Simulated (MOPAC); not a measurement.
# C3H5N (isocyanoethane) at PM6-DH2X

We compute a structure relaxation of C3H5N (isocyanoethane). 

Program for the calculation: MOPAC 23.2.5.

4 further runs of the same task are left out: 4 set aside as unsound or not needed.

**1. The structure to begin with**

The species is C3H5N (9 atoms), meant as a singlet with charge 0. As SMILES, `[C-]#[N+]CC`. All atoms were displaced at random from a relaxed shape. The run starts from this shape.

Bond lengths: C1–N2 1.155 Å, N2–C3 1.416 Å, C3–C4 1.511 Å, C3–H5 1.091 Å, C3–H6 1.101 Å, C4–H7 1.103 Å, C4–H8 1.125 Å, C4–H9 1.064 Å. Some angles: C1–N2–C3 178.6°, N2–C3–C4 111.3°, N2–C3–H5 107.4°, N2–C3–H6 109.3°, C4–C3–H5 109.6°, C4–C3–H6 110.3°, C3–C4–H7 111.4°, C3–C4–H8 110.8°, C3–C4–H9 111.3°, H5–C3–H6 108.8°.

**2. A structure relaxation at PM6-DH2X**

The input, run.mop:

```
PM6-DH2X GNORM=0.01 GRADIENTS MULLIK CYCLES=300 EF DISP THREADS=1 AUX(PRECISION=6)
job C3H5N

C      1.236288 1     0.049479 1    -2.253427 1
N      0.859222 1     0.235793 1    -1.177871 1
C      0.382833 1     0.493091 1     0.130860 1
C     -0.715032 1    -0.471061 1     0.514772 1
H      1.226636 1     0.378514 1     0.813157 1
H      0.017808 1     1.530000 1     0.188798 1
H     -0.371492 1    -1.517025 1     0.450429 1
H     -1.586355 1    -0.384667 1    -0.191123 1
H     -1.068599 1    -0.282710 1     1.500563 1
```

Started as:

```console
$ mopac run.mop
```

Q: Predict the results. Wanted: total energy at the end; dipole moment; HOMO energy; LUMO energy; HOMO–LUMO gap; dispersion energy; heat of formation.

Computed results:

At PM6-DH2X:

| quantity | value |
| --- | --- |
| total energy at the end | -22.54765 Eh |
| dipole moment | 3.37 D |
| HOMO energy | -11.32 eV |
| LUMO energy | 2.27 eV |
| HOMO–LUMO gap | 13.59 eV |
| dispersion energy | -1.26 kJ/mol |
| heat of formation | 38.1 kcal/mol |

**Reading.** At the final geometry: Bond lengths: C1–N2 1.168 Å, N2–C3 1.449 Å, C3–C4 1.528 Å, C3–H5 1.117 Å, C3–H6 1.117 Å, C4–H7 1.098 Å, C4–H8 1.098 Å, C4–H9 1.096 Å. Some angles: C1–N2–C3 178.8°, N2–C3–C4 111.3°, N2–C3–H5 108.8°, N2–C3–H6 108.8°, C4–C3–H5 110.4°, C4–C3–H6 110.4°, C3–C4–H7 111.8°, C3–C4–H8 111.8°, C3–C4–H9 111.0°, H5–C3–H6 107.0°. The optimisation took 30 steps and changed the energy by -0.091 eV. The measured heat of formation at 298 K is 33.9 kcal/mol (CRC Handbook of Chemistry and Physics); the method is off by +4.3 kcal/mol.

**Sources of the measured values.**

From CRC Handbook of Chemistry and Physics, for the gas at 298.15 K: heat of formation 33.9 kcal/mol.

The MOPAC run behind this (9 atoms in its input) needed 0.08 s (wall time) on one thread of Arm Neoverse N1. The host was shared, so the time is rough.
